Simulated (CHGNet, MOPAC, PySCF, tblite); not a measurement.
# How well does each level of theory give the equilibrium lattice constant a of zinc-blende InSb?

Reference value: 6.468 Å (measured, static lattice: zero-point anharmonic expansion removed; as tabulated in Mejia-Rodriguez and Trickey (2018), arXiv:1807.09216).

Question: What do IPEA1-xTB, PM6 semi-empirical Hartree-Fock (MOPAC), CHGNet 0.3.0, Hartree–Fock, MP2 give, and how far is each from the reference?

Answer: 
```csv
level (code),value (Å),error (%)
IPEA1-xTB (tblite),6.513,+0.70
PM6 semi-empirical Hartree-Fock (MOPAC),6.452,-0.25
CHGNet 0.3.0,6.644,+2.72
Hartree–Fock (PySCF),6.601 ± 0.02,+2.06
MP2 (PySCF),6.567 ± 0.02,+1.53
```

Leaving aside IPEA1-xTB (doubt noted below): Of the ranked levels PM6 semi-empirical Hartree-Fock (MOPAC) (-0.25 %) comes nearest. Farthest off among them: CHGNet 0.3.0 (+2.72 %). Of the ranked levels only PM6 semi-empirical Hartree-Fock (MOPAC) lands within 1 %.

A ± on a computed value is a rough bar: the spread of its extrapolation, a floor set from checks against published values, or a statistical error. IPEA1-xTB: this parameter set was refitted to ionisation energies, not structures. IPEA1-xTB: the gap of the solid is closed in this run. IPEA1-xTB, PM6 semi-empirical Hartree-Fock (MOPAC): the run uses a supercell at the zone centre in place of a k mesh. PM6 semi-empirical Hartree-Fock (MOPAC): the method was fitted mainly to molecules. Its supercell has only 32 atoms, and the energy there still differs by 261 meV/atom from that of a 16-atom cell, so its closeness to the reference may be partly luck. MP2 (PySCF): the In 4d shell was left out of the correlation, so the difference from the reference isn't that of MP2 alone.

Machine-learned potentials (CHGNet 0.3.0) are trained on DFT data: a solid inside that data is no test of them.

Differences are worked out from the printed values.
